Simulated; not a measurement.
With the unnamed program at the PBE+D3(BJ) level (PAW), MoSe2 in the hexagonal phase (P6_3/mmc; Mo on 2c, Se on 4f) relaxes to a = 3.277 Å, c = 12.726 Å. Mo has 6 nearest neighbours from 2.53 Å (trigonal prismatic); Se has 3 nearest neighbours from 2.53 Å (trigonal pyramidal). Its formation energy from the elements is -0.68 eV/atom, with no fitted shifts.

It is gapped at this level: 0.73 eV (indirect). The valence maximum lies at Γ and the conduction minimum on the K–Γ line, 45 % of the way from K (6 equivalent valleys). Gap from PBE+D3(BJ) with spin–orbit coupling: 0.72 eV. The electron mass is 0.47, 0.47, 0.67 mₑ (principal values). The hole mass is 0.74, 0.74, 1.6 mₑ (principal values).

The bulk modulus is 45.5 GPa.

Measured, for comparison: gap (eV) 1.09 [bulk 2H; room temperature; as given in Carlos M. O. Bastos, Rafael Besse, Juarez L. F. Da Silva et al., Physical Review Materials (2019), arXiv:1903.08112] against 0.73 (0.72 with spin–orbit coupling); a (Å) 3.289 [room temperature; 300 K; as given in arXiv:1605.07067] against 3.277; c (Å) 12.927 [room temperature; 300 K; as given in arXiv:1605.07067] against 12.726. The calculation is for a static lattice.

Symmetry was held in the PBE+D3(BJ) relaxation. No spin polarisation was allowed. The references are the lowest solids computed at this level, not always the standard phases. Spin–orbit coupling is left out wherever it is not named.

Potentials: the earlier of the program's two PAW sets.
